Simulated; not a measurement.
# Al2H (doublet): inputs that go wrong at distance Al1–H3 = 1.311 Å

3 inputs are run for Al2H (doublet) as typed; the log has to tell whether the result can be used and what must change.

Computed with an electronic-structure code, Gaussian basis. Level: the settings change from run to run.

15 further runs of the same task are left out: 13 that didn't finish, 2 set aside as unsound or not needed.

### Step 1. The geometry

The geometry derives from a PBE0/def2-TZVP stationary point (not a proven minimum). One bond is set to the value named and the two fragments are kept rigid.

3 atoms, charge 0, spin multiplicity 2.

Atoms are counted from 1 here; the program's logs count them from 0.

Bond lengths: Al1–Al2 2.677 Å, Al1–H3 1.311 Å. Angles: Al2–Al1–H3 180.0°.

Coordinates:

```csv
atom,x (Å),y (Å),z (Å)
Al1,0.00000,0.00000,0.45531
Al2,0.00000,0.00000,-2.22162
H3,0.00000,0.00000,1.76631
```

### Step 2. Attempt 1

Contents of in.yaml:

```yaml
crystal:
  periodic: [false, false, false]
  atoms:
    - {symbol: Al, position_ang: [0.000000, 0.000000, 0.860405]}
    - {symbol: Al, position_ang: [0.000000, 0.000000, -4.198205]}
    - {symbol: H, position_ang: [0.000000, 0.000000, 3.337802]}
basis:
  gaussian: {orbitals: "6-31G*"}
magnetization: {spin_polarized: true, initial_magnetization: 1}
hamiltonian: {xc: hf}
scf: {lower_state_search: full}
output: {orbitals: {seedname: orbitals}}
```

The run is started by

```sh
> dft run in.yaml --threads 1 --pin off --events-out ev --progress --plain --max-ram 2393MiB
```

Log:

```text
Functional definition: HF
  name "HF"
  cite "Fock, Z. Phys. 61, 126 (1930) doi:10.1007/BF01340294"
  parent pbe
  exchange = exact_x
  correlation = 0
362 factors; integrals over basis functions are off by at most 3.8e-4 eV
mean field evaluation 1: about -13174.1725 eV, gradient 7.6e0 eV
mean field evaluation 2: about -13174.1761 eV, gradient 7.6e0 eV
mean field evaluation 4: about -13176.6162 eV, gradient 1.9e0 eV
mean field evaluation 8: about -13176.8139 eV, gradient 1.9e-1 eV
mean field evaluation 16: about -13176.7787 eV, gradient 1.9e0 eV
mean field evaluation 32: about -13175.3834 eV, gradient 5.2e0 eV
mean field evaluation 64: about -13176.8359 eV, gradient 1.4e-2 eV
mean field evaluation 96: about -13176.8170 eV, gradient 4.4e-1 eV
mean field evaluation 128: about -13176.1159 eV, gradient 3.8e0 eV
mean field evaluation 160: about -13176.1776 eV, gradient 3.7e-1 eV
mean field evaluation 192: about -13173.4259 eV, gradient 5.8e0 eV
mean field evaluation 224: about -13176.8150 eV, gradient 4.1e-2 eV
mean field evaluation 256: about -13174.2773 eV, gradient 5.1e-1 eV
mean field evaluation 288: about -13174.1724 eV, gradient 7.6e0 eV
mean field evaluation 320: about -13176.8705 eV, gradient 6.4e-3 eV
mean field evaluation 352: about -13176.8011 eV, gradient 3.7e-2 eV
mean field evaluation 384: about -13176.6631 eV, gradient 1.1e0 eV
mean field evaluation 416: about -13173.8728 eV, gradient 4.1e0 eV
mean field evaluation 448: about -13164.9762 eV, gradient 1.3e1 eV
mean field evaluation 480: about -13169.8952 eV, gradient 5.6e0 eV
mean field evaluation 512: about -13175.0488 eV, gradient 3.2e-1 eV
mean field evaluation 544: about -13176.8006 eV, gradient 2.1e-6 eV
mean field evaluation 576: about -13176.8630 eV, gradient 3.1e-1 eV
mean field -13176.87050778 eV, -484.2410595571 hartree, gradient 2.0e-6 eV, S^2 1.047398; 15 other end points of the search recorded, 0 dependent functions left out
reference -13176.87050778 eV, -484.2410595571 hartree; 14, 13 occupied and 26, 27 virtual orbitals, 362 factors
Total energy: -13176.87050778 eV, -484.2410595571 hartree
```

It took 1.7 s on 1 thread of Intel Xeon Platinum 8488C, shared host.

What is wrong: The run converged, which proves nothing about the input. The coordinates are scaled by the bohr-ångström factor. The shortest distance is 2.48 Å, against 1.31 Å in the geometry of step 1. Its energy belongs to another geometry. Cure: restore the coordinates in ångström.

### Step 3. Attempt 2

Contents of in.yaml:

```yaml
crystal:
  periodic: [false, false, false]
  atoms:
    - {symbol: Al, position_ang: [0.000000, 0.000000, 0.240952]}
    - {symbol: Al, position_ang: [0.000000, 0.000000, -1.175684]}
    - {symbol: H, position_ang: [0.000000, 0.000000, 0.934733]}
basis:
  gaussian: {orbitals: STO-3G}
magnetization: {spin_polarized: false, initial_magnetization: 1}
correlation: {method: ccsdtq, electrons: valence}
scf: {lower_state_search: light}
```

Launched as before.

Log:

```text
Functional definition: HF
  name "HF"
  cite "Fock, Z. Phys. 61, 126 (1930) doi:10.1007/BF01340294"
  parent pbe
  exchange = exact_x
  correlation = 0
334 factors; integrals over basis functions are off by at most 2.2e-8 eV
mean field evaluation 1: about -12980.4945 eV, gradient 8.5e0 eV
mean field evaluation 2: about -12980.5018 eV, gradient 8.6e0 eV
mean field evaluation 4: about -12980.8375 eV, gradient 1.1e0 eV
mean field evaluation 8: about -12980.8466 eV, gradient 4.9e-3 eV
mean field evaluation 16: about -12980.8376 eV, gradient 2.1e0 eV
mean field evaluation 32: about -12977.8596 eV, gradient 2.0e-1 eV
mean field evaluation 64: about -12977.8606 eV, gradient 1.6e-3 eV
mean field -12980.84658285 eV, -477.0373131857 hartree, gradient 4.6e-6 eV, S^2 0.750000; 3 other end points of the search recorded, 0 dependent functions left out
mean field evaluation 96: about -12980.8700 eV, gradient 1.9e0 eV
determinant -12980.84658285 eV, -477.0373131857 hartree, with singles and doubles -12983.03443000 eV, -477.1177150857 hartree
determinant -12977.86064006 eV, -476.9275818123 hartree, with singles and doubles -12979.79631267 eV, -476.9987164688 hartree
10 core orbitals not correlated: weight in the atoms' cores, before any rotation towards them, 0.997 or more for the frozen orbitals, at most 0.001 for the correlated occupied ones
reference -12980.84658285 eV, -477.0373131857 hartree; 4, 3 occupied and 5, 6 virtual orbitals, 334 factors
second order -1.63981344 eV of doubles, -0.01184382 eV of singles
cycle   1  -1.98873026 eV  change   -3.4e-1 eV  update   6.3e-2
cycle   2  -2.20709845 eV  change   -2.2e-1 eV  update   2.9e-2
cycle   3  -2.24485033 eV  change   -3.8e-2 eV  update   1.2e-2
cycle   4  -2.25103419 eV  change   -6.2e-3 eV  update   4.6e-3
cycle   5  -2.25198407 eV  change   -9.5e-4 eV  update   1.6e-3
cycle   6  -2.25182247 eV  change    1.6e-4 eV  update   7.8e-4
cycle   7  -2.25181717 eV  change    5.3e-6 eV  update   2.8e-4
cycle   8  -2.25197940 eV  change   -1.6e-4 eV  update   1.0e-4
cycle   9  -2.25194013 eV  change    3.9e-5 eV  update   3.8e-5
cycle  10  -2.25192752 eV  change    1.3e-5 eV  update   1.7e-5
cycle  11  -2.25192376 eV  change    3.8e-6 eV  update   8.8e-6
cycle  12  -2.25192731 eV  change   -3.5e-6 eV  update   3.5e-6
cycle  13  -2.25192628 eV  change    1.0e-6 eV  update   1.7e-6
cycle  14  -2.25192572 eV  change    5.6e-7 eV  update   7.3e-7
Total energy: -12983.09850856 eV, -477.1200699295 hartree
```

It took 5.5 s on 1 thread of Intel Xeon Platinum 8488C, shared host.

Diagnosis: The run converged, which proves nothing about the input. The coordinates are scaled by the bohr-ångström factor. The shortest distance is 0.69 Å, against 1.31 Å in the geometry of step 1. Its energy belongs to another geometry. To mend it, restore the coordinates in ångström.

### Step 4. Attempt 3

Contents of in.yaml:

```yaml
crystal:
  periodic: [false, false, false]
  atoms:
    - {symbol: Al, position_ang: [0.000000, 0.000000, 0.240952]}
    - {symbol: Al, position_ang: [0.000000, 0.000000, -1.175684]}
    - {symbol: H, position_ang: [0.000000, 0.000000, 0.934733]}
basis:
  gaussian: {orbitals: cc-pVDZ}
magnetization: {spin_polarized: true, initial_magnetization: 1}
correlation: {method: ccsdt_q_b, electrons: valence}
accuracy: high
```

Launched as before.

Log:

```text
Functional definition: HF
  name "HF"
  cite "Fock, Z. Phys. 61, 126 (1930) doi:10.1007/BF01340294"
  parent pbe
  exchange = exact_x
  correlation = 0
775 factors; integrals over basis functions are off by at most 3.8e-9 eV
mean field evaluation 1: about -13139.1772 eV, gradient 6.8e0 eV
mean field evaluation 2: about -13139.1922 eV, gradient 6.8e0 eV
mean field evaluation 4: about -13139.9225 eV, gradient 9.8e-1 eV
mean field evaluation 8: about -13139.9595 eV, gradient 1.3e-1 eV
mean field evaluation 16: about -13139.9617 eV, gradient 2.6e-8 eV
mean field evaluation 32: about -13139.9372 eV, gradient 2.4e-1 eV
mean field evaluation 64: about -13139.3690 eV, gradient 5.2e0 eV
mean field evaluation 96: about -13139.2857 eV, gradient 1.3e-5 eV
mean field evaluation 128: about -13139.9825 eV, gradient 7.1e-2 eV
mean field evaluation 160: about -13139.2796 eV, gradient 1.3e0 eV
mean field evaluation 192: about -13139.2937 eV, gradient 5.4e-1 eV
mean field evaluation 224: about -13139.2239 eV, gradient 1.8e0 eV
mean field evaluation 256: about -13138.2982 eV, gradient 4.3e0 eV
mean field evaluation 288: about -13134.9792 eV, gradient 9.4e0 eV
mean field evaluation 320: about -13137.9584 eV, gradient 5.8e-2 eV
mean field evaluation 352: about -13139.8157 eV, gradient 2.3e0 eV
mean field evaluation 384: about -13139.3039 eV, gradient 5.6e-4 eV
mean field evaluation 416: about -13137.9585 eV, gradient 1.1e-2 eV
mean field evaluation 448: about -13139.0782 eV, gradient 3.2e0 eV
mean field evaluation 480: about -13137.9585 eV, gradient 9.1e-4 eV
mean field evaluation 512: about -13139.9551 eV, gradient 2.5e-1 eV
mean field evaluation 544: about -13139.9616 eV, gradient 5.3e-2 eV
mean field evaluation 576: about -13139.2858 eV, gradient 2.4e-2 eV
mean field evaluation 608: about -13137.9585 eV, gradient 1.3e-2 eV
mean field evaluation 640: about -13139.9457 eV, gradient 4.1e-1 eV
mean field evaluation 672: about -13139.3039 eV, gradient 2.9e-3 eV
mean field evaluation 704: about -13137.9615 eV, gradient 4.0e-2 eV
mean field -13139.98366144 eV, -482.8854929571 hartree, gradient 3.1e-8 eV, S^2 1.036747; 19 other end points of the search recorded, 0 dependent functions left out
determinant -13139.98366144 eV, -482.8854929571 hartree, with singles and doubles -13143.51341993 eV, -483.0152091889 hartree
determinant -13139.30387648 eV, -482.8605113206 hartree, with singles and doubles -13142.33829591 eV, -482.9720241777 hartree
determinant -13139.28567755 eV, -482.8598425222 hartree, with singles and doubles -13142.44133064 eV, -482.9758106345 hartree
determinant -13137.95850660 eV, -482.8110698893 hartree, with singles and doubles -13141.55882735 eV, -482.9433792367 hartree
determinant -13139.96174674 eV, -482.8846876069 hartree, with singles and doubles -13143.54235129 eV, -483.0162723971 hartree
determinant -13139.98366144 eV, -482.8854929571 hartree, with singles and doubles -13143.53861996 eV, -483.0161352731 hartree
determinant -13139.96174674 eV, -482.8846876069 hartree, with singles and doubles -13143.54339076 eV, -483.0163105968 hartree
10 core orbitals not correlated: weight in the atoms' cores, before any rotation towards them, 0.998 or more for the frozen orbitals, at most 0.000 for the correlated occupied ones
reference -13139.96174674 eV, -482.8846876069 hartree; 4, 3 occupied and 27, 28 virtual orbitals, 775 factors
second order -2.75323313 eV of doubles, -0.00000000 eV of singles
cycle   1  -3.29588879 eV  change   -5.4e-1 eV  update   8.6e-2
cycle   2  -3.65142185 eV  change   -3.6e-1 eV  update   4.3e-2
cycle   3  -3.73789471 eV  change   -8.6e-2 eV  update   2.3e-2
cycle   4  -3.74600522 eV  change   -8.1e-3 eV  update   1.2e-2
cycle   5  -3.75370238 eV  change   -7.7e-3 eV  update   6.1e-3
cycle   6  -3.75414239 eV  change   -4.4e-4 eV  update   3.0e-3
cycle   7  -3.75357326 eV  change    5.7e-4 eV  update   1.5e-3
cycle   8  -3.75497452 eV  change   -1.4e-3 eV  update   8.8e-4
cycle   9  -3.75546166 eV  change   -4.9e-4 eV  update   4.1e-4
cycle  10  -3.75505396 eV  change    4.1e-4 eV  update   2.1e-4
cycle  11  -3.75498363 eV  change    7.0e-5 eV  update   1.1e-4
cycle  12  -3.75502306 eV  change   -3.9e-5 eV  update   5.0e-5
cycle  13  -3.75510266 eV  change   -8.0e-5 eV  update   2.4e-5
cycle  14  -3.75511574 eV  change   -1.3e-5 eV  update   1.1e-5
cycle  15  -3.75510572 eV  change    1.0e-5 eV  update   5.5e-6
cycle  16  -3.75510329 eV  change    2.4e-6 eV  update   2.9e-6
cycle  17  -3.75510077 eV  change    2.5e-6 eV  update   1.7e-6
cycle  18  -3.75510045 eV  change    3.2e-7 eV  update   9.9e-7
cycle  19  -3.75510138 eV  change   -9.3e-7 eV  update   5.0e-7
cycle  20  -3.75510172 eV  change   -3.4e-7 eV  update   2.4e-7
cycle  21  -3.75510170 eV  change    2.6e-8 eV  update   1.3e-7
cycle  22  -3.75510172 eV  change   -1.7e-8 eV  update   9.0e-8
cycle  23  -3.75510170 eV  change    1.8e-8 eV  update   6.2e-8
cycle  24  -3.75510171 eV  change   -1.1e-8 eV  update   4.0e-8
cycle  25  -3.75510170 eV  change    5.5e-9 eV  update   3.6e-8
cycle  26  -3.75510169 eV  change    9.4e-9 eV  update   2.1e-8
cycle  27  -3.75510169 eV  change   2.1e-10 eV  update   1.2e-8
cycle  28  -3.75510170 eV  change   -4.4e-9 eV  update   5.0e-9
cycle  29  -3.75510170 eV  change   -1.8e-9 eV  update   2.1e-9
cycle  30  -3.75510170 eV  change  -5.6e-10 eV  update   1.0e-9
cycle  31  -3.75510170 eV  change  -2.5e-10 eV  update  5.5e-10
perturbative correction -0.00837114 eV, -0.0003076337 hartree
Total energy: -13143.72521958 eV, -483.0229926827 hartree
```

It took 8.5 s on 1 thread of Intel Xeon Platinum 8488C, shared host.

Diagnosis: The run converged, which proves nothing about the input. The coordinates are scaled by the bohr-ångström factor. The shortest distance is 0.69 Å, against 1.31 Å in the geometry of step 1. Its energy belongs to another geometry. Fix: restore the coordinates in ångström.

### Step 5. How the runs ended

```csv
attempt,level,ended,cause,time
1,HF/6-31G*,converged,the coordinates are scaled by the bohr-ångström factor,1.7 s
2,CCSDTQ on ROHF/STO-3G,converged,the coordinates are scaled by the bohr-ångström factor,5.5 s
3,CCSDT(Q)/B on UHF/cc-pVDZ,converged,the coordinates are scaled by the bohr-ångström factor,8.5 s
```

3 converged. The input that converges on a wrong geometry or spin is the dangerous one: no error points at it, so geometry and ⟨S²⟩ have to be checked.
